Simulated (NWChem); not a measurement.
# H2S (hydrogen sulfide): SVWN5/cc-pVDZ

What is the vertical ionisation energy of H2S (hydrogen sulfide) at SVWN5/cc-pVDZ? 

The results are computed with NWChem 7.3.0.

4 further runs of the same task are left out: 4 set aside as unsound or not needed.

**Measured values to compare with.**

NIST CCCBDB quotes, for the gas: vertical ionisation energy 10.5 eV; dipole moment 0.97 D.

The results are compared with them further down.

## 1. The molecule

The species is H2S (3 atoms), meant as a singlet with charge 0. SMILES: `S`. The shape is that of a PBE0-D4/def2-TZVP optimisation.

Bond lengths: S1–H2 1.341 Å, S1–H3 1.341 Å. Angles: H2–S1–H3 92.3°.

## 2. The energy at SVWN5/cc-pVDZ

The input, h2s.nw:

```
start h2s
title "H2S"
memory total 2200 mb
charge 0

geometry units angstroms noautosym nocenter noautoz
  S     0.495500   -0.280600    0.243900
  H     0.097900    0.997700    0.162400
  H    -0.593400   -0.717100   -0.406300
end

basis spherical bse
  S library cc-pVDZ
  H library cc-pVDZ
end

dft
  xc slater vwn_5
  mult 1
  grid lebedev 75 11
  convergence energy 1e-08
  maxiter 100
  mulliken
  noprint "final vectors analysis"
end

task dft energy
```

Command:

```
$ nwchem h2s.nw > h2s.out
```

Output, shortened:

```text
[...]
          Wavefunction type:  closed shell.
          No. of atoms     :     3
          No. of electrons :    18
[...]
          Charge           :     0
          Spin multiplicity:     1
[...]
          AO basis - number of functions:    28
[...]
              XC Information
              --------------
                        Slater Exchange Functional  1.000 local
                      VWN V Correlation Functional  1.000 local
[...]
 d= 0,ls=0.0,diis     1   -397.9753365180 -4.11D+02  1.43D-02  2.24D-01     0.5
[...]
 d= 0,ls=0.0,diis     7   -397.9918279967 -5.63D-09  2.24D-07  5.86D-11     1.8
         Total DFT energy =     -397.991827996742
      One electron energy =     -576.718211808420
           Coulomb energy =      190.818455347042
    Exchange-Corr. energy =      -24.991151948585
 Nuclear repulsion energy =       12.899080413221
[...]
      Total Density - Mulliken Population Analysis
     ---------------------------------------------
    Atom       Charge   Shell Charges
 -----------   ------   -------------------------------------------------------
    1 S   16    16.23   2.00  2.04  0.94  0.85  6.01  2.38  1.96  0.05
    2 H    1     0.89   0.67  0.18  0.03
    3 H    1     0.89   0.67  0.18  0.03
[...]
```

Run time: 2.3 s. Hardware: 1 thread of Intel Xeon Platinum 8488C (Sapphire Rapids), shared host; peak memory 0.11 GiB.

## 3. The doublet cation

The input, geom.xyz:

```xyz
3
H2S SVWN5
S      0.495500    -0.280600     0.243900
H      0.097900     0.997700     0.162400
H     -0.593400    -0.717100    -0.406300
```

The input, geom.nw:

```
START geom
TITLE "H2S SVWN5"
memory stack 880 mb heap 220 mb global 1100 mb
charge 1

GEOMETRY noautosym nocenter noautoz
load format xyz geom.xyz
END

BASIS spherical bse
* library cc-pVDZ
END

DFT
xc slater vwn_5
mult 2
grid lebedev 75 11
convergence energy 1e-08
maxiter 100
mulliken
noprint "final vectors analysis"
END

TASK dft energy
```

Command:

```
$ nwchem geom.nw > geom.out
```

Output, shortened:

```text
[...]
          Wavefunction type:  spin polarized.
          No. of atoms     :     3
          No. of electrons :    17
[...]
          Charge           :     1
          Spin multiplicity:     2
[...]
          AO basis - number of functions:    28
[...]
              XC Information
              --------------
                        Slater Exchange Functional  1.000 local
                      VWN V Correlation Functional  1.000 local
[...]
 d= 0,ls=0.0,diis     1   -397.4830766558 -4.10D+02  2.38D-02  3.83D-01     0.8
[...]
 d= 0,ls=0.0,diis     8   -397.6054152525 -4.27D-10  4.60D-07  7.89D-11     3.2
[...]
         Total DFT energy =     -397.605415252511
      One electron energy =     -569.956741688132
           Coulomb energy =      184.132737419753
    Exchange-Corr. energy =      -24.680491397354
 Nuclear repulsion energy =       12.899080413221
[...]
      Total Density - Mulliken Population Analysis
     ---------------------------------------------
    Atom       Charge   Shell Charges
 -----------   ------   -------------------------------------------------------
    1 S   16    15.50   2.00  2.04  1.05  0.78  6.01  2.26  1.30  0.06
    2 H    1     0.75   0.65  0.08  0.03
    3 H    1     0.75   0.65  0.08  0.03
[...]
      <S2> =      0.7518 (Exact =     0.7500)
[...]
```

Wall time 3.9 s (1 thread of Intel Xeon Platinum 8488C (Sapphire Rapids), shared host); peak memory 0.11 GiB.

## 4. What came out

At SVWN5/cc-pVDZ:

| quantity | value |
| --- | --- |
| singlet H2S: total energy | -397.99183 Eh |
| singlet H2S: dipole moment | 1.35 D |
| doublet cation: total energy | -397.60542 Eh |
| doublet cation: ⟨S²⟩ | 0.752 |
| vertical ionisation energy (to the doublet cation) | 10.515 eV |

In words: The vertical ionisation energy comes to 10.51 eV (242 kcal/mol). The measured vertical value is 10.50 eV (NIST CCCBDB): this level is 0.01 eV (0.1 %) too high. At SVWN5/cc-pVDZ: The measured dipole moment is 0.97 D (NIST CCCBDB); the computed value is 0.38 D (39 %) too high.
